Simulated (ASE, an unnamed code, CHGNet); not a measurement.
How well does each level of theory give the vacancy formation energy of fcc Ag?

Reference value: 1.21 ± 0.1 eV (measured, midpoint of the printed range, monovacancy, sources range from 1.06 to 1.21; as tabulated in Mehl and Papaconstantopoulos (1996), arXiv:mtrl-th/9602003).

Task: What do EMT, CHGNet 0.3.0, PBE, r²SCAN give, and how far is each from the reference?

Result: 
| level (code) | value (eV) | difference (eV) |
|---|---|---|
| EMT (ASE) | 0.85 | -0.36 |
| CHGNet 0.3.0 (CHGNet) | 0.50 | -0.71 |
| PBE (unnamed code) | 0.79 | -0.42 |
| r²SCAN (unnamed code) | 0.85 | -0.36 |

Leaving aside EMT, which can be fitted to such values or carry a doubt: Of these levels r²SCAN (-0.36 eV) comes nearest. Farthest off: CHGNet 0.3.0 (-0.71 eV). PBE (-0.42 eV) is close behind r²SCAN: the two differ by less than the reference's ±0.1 eV.

Sites in the supercell: EMT 108, CHGNet 0.3.0 108, PBE 256, r²SCAN 256. Each level is taken at its own relaxed cell. The unnamed code's density-functional and Hartree–Fock values are scalar-relativistic unless marked +SOC, with PAW data made under PBE.

Empirical potentials (EMT) are fitted to chosen data, which need not cover the solid at hand: agreement can be built in, and what lay outside the fit can be far off. Machine-learned potentials (CHGNet 0.3.0) are trained on DFT data, which may include these solids.

Differences are worked out from the printed values.

The unnamed code is a first-principles code.
